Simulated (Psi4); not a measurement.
# wB97M-V/def2-SVPD run of C2H4O (acetaldehyde)

Aim: the vertical electron affinity of C2H4O (acetaldehyde) at wB97M-V/def2-SVPD, from 2 runs. 

The calculation is run with Psi4 1.11.

2 further runs of the same task are left out: 2 set aside as unsound or not needed.

**The experiment to reproduce.**

From NIST CCCBDB, for the gas: dipole moment 2.69 D.

The results are compared with them further down.

### 1 The molecule

C2H4O: 7 atoms, total charge 0, spin state singlet. As SMILES, `CC=O`. The shape is that of a PBE0-D4/def2-TZVP optimisation.

Bond lengths: C1–C2 1.494 Å, C2–O3 1.200 Å, C1–H4 1.095 Å, C1–H5 1.089 Å, C1–H6 1.095 Å, C2–H7 1.113 Å. Angles: C1–C2–O3 124.8°, C1–C2–H7 115.0°, O3–C2–H7 120.2°, C2–C1–H4 109.4°, C2–C1–H5 110.9°, C2–C1–H6 109.4°, H4–C1–H5 110.2°, H4–C1–H6 106.5°, H5–C1–H6 110.2°.

### 2 A single-point energy at wB97M-V/def2-SVPD

File job.inp:

```
memory 2200 MB

molecule geom {
  0 1
  C     -0.499870     0.318980    -0.256180
  C      0.667960    -0.423170     0.307880
  O      1.559240    -0.892950    -0.343730
  H     -1.426940    -0.181110     0.041630
  H     -0.436060     0.378160    -1.341720
  H     -0.535360     1.324010     0.176110
  H      0.671030    -0.523920     1.416030
  symmetry c1
  no_reorient
  no_com
}

set {
  basis def2-SVPD
  reference rks
  puream true
  e_convergence 1e-09
  d_convergence 1e-08
  scf_type pk
  dft_radial_points 99
  dft_spherical_points 590
}

e = energy("wb97m-v")
```

On the command line:

```bash
psi4 -n 1 job.inp job.out
```

job.out:

```text
[...]
  Running in c1 symmetry.
[...]
  Nuclear repulsion =   69.998184062907569
[...]
  Multiplicity = 1
[...]
  Nalpha       = 12
  Nbeta        = 12
[...]
    Number of basis functions: 95
[...]
   @RKS iter   1:  -153.50312837199525   -4.58613e-01   6.06703e-03 ADIIS/DIIS
[...]
   @RKS iter  11:  -153.65637553456523   -1.11413e-11   5.13191e-09 DIIS
[...]
    Orbital Energies [Eh]
    ---------------------
    Doubly Occupied:
       1A    -19.355801     2A    -10.458861     3A    -10.372349
       4A     -1.177980     5A     -0.875213     6A     -0.693596
       7A     -0.597222     8A     -0.559777     9A     -0.554176
      10A     -0.505803    11A     -0.475845    12A     -0.368287
[...]
  @RKS Final Energy:  -153.65637553456523
   => Energetics <=
    Nuclear Repulsion Energy =             69.9981840629075691
    One-Electron Energy =                -346.1747025009506729
    Two-Electron Energy =                 137.1127369776927196
    DFT Exchange-Correlation Energy =     -14.6896518424054143
    Empirical Dispersion Energy =           0.0000000000000000
    VV10 Nonlocal Energy =                  0.0970577681905764
    Total Energy =                       -153.6563755345652282
[...]
 Multipole Moments:
 ------------------------------------------------------------------------------------
     Multipole            Electronic (a.u.)      Nuclear  (a.u.)        Total (a.u.)
 ------------------------------------------------------------------------------------
 L = 1.  Multiply by 2.5417464519 to convert [e a0] to [Debye]
 Dipole X            :        -23.1466811           22.2139763           -0.9327049
 Dipole Y            :         13.3085860          -12.7964694            0.5121166
 Dipole Z            :          4.5106359           -4.0583569            0.4522790
 Magnitude           :                                                    1.1561825
[...]
```

Run time: 3.5 min. Hardware: 1 thread of AMD EPYC 7R43 (Zen 3), shared host; peak memory 1.3 GiB.

### 3 The doublet anion at the same level

File run.py:

```python
import psi4

psi4.set_memory(2200000000)
psi4.set_num_threads(1)
psi4.core.set_output_file('output.dat', False)

m = psi4.geometry("""
-1 2
C
C 1 1.494248
O 2 1.199862 1 124.75083
H 1 1.094641 2 109.40858 3 121.81786
H 1 1.089023 4 110.221 2 122.25483
H 1 1.094632 5 110.22213 4 -117.31307
H 2 1.112725 3 120.2211 1 -179.99904
units angstrom
symmetry c1
no_reorient
no_com
""")

psi4.set_options({
    'basis': 'def2-SVPD',
    'reference': 'uks',
    'puream': True,
    'e_convergence': 1e-09,
    'd_convergence': 1e-08,
    'scf_type': 'pk',
    'dft_radial_points': 99,
    'dft_spherical_points': 590,
    'maxiter': 100,
})

e_tot, wfn = psi4.energy("WB97M-V", return_wfn=True)
print(f'WB97M-V energy: {e_tot:.10f} Eh')
for k, v in sorted(psi4.core.scalar_variables().items()):
    print(f'{k:45s} {v:18.10f}')
```

On the command line:

```bash
python run.py
```

output.dat:

```text
[...]
  Running in c1 symmetry.
[...]
  Nuclear repulsion =   69.998185879782767
[...]
  Multiplicity = 2
[...]
  Nalpha       = 13
  Nbeta        = 12
[...]
    Number of basis functions: 95
[...]
   @UKS iter   1:  -153.28732243575885   -2.42806e-01   8.00971e-03 DIIS/ADIIS
[...]
   @UKS iter  15:  -153.59363259312772   -3.33671e-11   6.40438e-09 DIIS
[...]
   @S^2 Observed:                7.532762466E-01
[...]
    Orbital Energies [Eh]
    ---------------------
    Alpha Occupied:
       1A    -19.044279     2A    -10.144735     3A    -10.124979
       4A     -0.882660     5A     -0.629275     6A     -0.429131
       7A     -0.338104     8A     -0.321741     9A     -0.286516
      10A     -0.257356    11A     -0.225796    12A     -0.092152
      13A      0.065747
    Alpha Virtual:
      14A      0.231639    15A      0.257996    16A      0.301706
      17A      0.306215    18A      0.326501    19A      0.341118
      20A      0.349180    21A      0.357866    22A      0.387135
      23A      0.414012    24A      0.426964    25A      0.452964
[...]
  @UKS Final Energy:  -153.59363259312772
   => Energetics <=
    Nuclear Repulsion Energy =             69.9981858797827670
    One-Electron Energy =                -352.6319796427993651
    Two-Electron Energy =                 143.7734678776142800
    DFT Exchange-Correlation Energy =     -14.8327392648635161
    Empirical Dispersion Energy =           0.0000000000000000
    VV10 Nonlocal Energy =                  0.0994325571380703
    Total Energy =                       -153.5936325931277224
[...]
 Multipole Moments:
 ------------------------------------------------------------------------------------
     Multipole            Electronic (a.u.)      Nuclear  (a.u.)        Total (a.u.)
 ------------------------------------------------------------------------------------
 L = 1.  Multiply by 2.5417464519 to convert [e a0] to [Debye]
 Dipole X            :          0.0000072            0.0000083            0.0000154
 Dipole Y            :         -1.9051931            2.2596124            0.3544193
 Dipole Z            :          2.8525521           -3.7676979           -0.9151457
 Magnitude           :                                                    0.9813790
[...]
```

The script printed:

```text
WB97M-V energy: -153.5936325931 Eh
CURRENT ENERGY                                   -153.5936325931
CURRENT REFERENCE ENERGY                         -153.5936325931
DD SOLVATION ENERGY                                 0.0000000000
DFT FUNCTIONAL TOTAL ENERGY                      -153.5936325931
DFT TOTAL ENERGY                                 -153.5936325931
DFT VV10 ENERGY                                     0.0994325571
DFT XC ENERGY                                     -14.8327392649
GRID ELECTRONS ALPHA                               12.9999995145
GRID ELECTRONS BETA                                11.9999997658
GRID ELECTRONS TOTAL                               24.9999992803
NUCLEAR REPULSION ENERGY                           69.9981858798
ONE-ELECTRON ENERGY                              -352.6319796428
PCM POLARIZATION ENERGY                             0.0000000000
PE ENERGY                                           0.0000000000
SCF ITERATION ENERGY                             -153.5936325931
SCF ITERATIONS                                     15.0000000000
SCF TOTAL ENERGY                                 -153.5936325931
TWO-ELECTRON ENERGY                               143.7734678776
XC GRID RADIAL POINTS                              99.0000000000
XC GRID SPHERICAL POINTS                          590.0000000000
XC GRID TOTAL POINTS                           391124.0000000000
```

Wall time 6 min (1 thread of AMD EPYC 7R43 (Zen 3), shared host); peak memory 1.3 GiB.

### 4 Outcome

At wB97M-V/def2-SVPD:

| quantity | value |
| --- | --- |
| singlet C2H4O: total energy | -153.65638 Eh |
| singlet C2H4O: dipole moment | 2.94 D |
| singlet C2H4O: HOMO energy | -10.02 eV |
| singlet C2H4O: LUMO energy | 1.55 eV |
| singlet C2H4O: HOMO–LUMO gap | 11.58 eV |
| doublet anion: total energy | -153.59363 Eh |
| doublet anion: HOMO energy (highest over α and β) | 1.79 eV |
| doublet anion: LUMO energy (lowest over α and β) | 6.25 eV |
| doublet anion: ⟨S²⟩ | 0.753 |
| vertical electron affinity (to the doublet anion) | -1.707 eV |

What this shows: The anion lies 1.71 eV (165 kJ/mol) above the neutral: the electron isn't bound at this level, and such a value depends on the basis. At wB97M-V/def2-SVPD: Experiment gives 2.69 D for the dipole moment (NIST CCCBDB), so the computed value is 0.25 D (9 %) too high. The HOMO (doublet anion) lies at positive energy, 1.79 eV; only total energies tell whether the electron is bound.
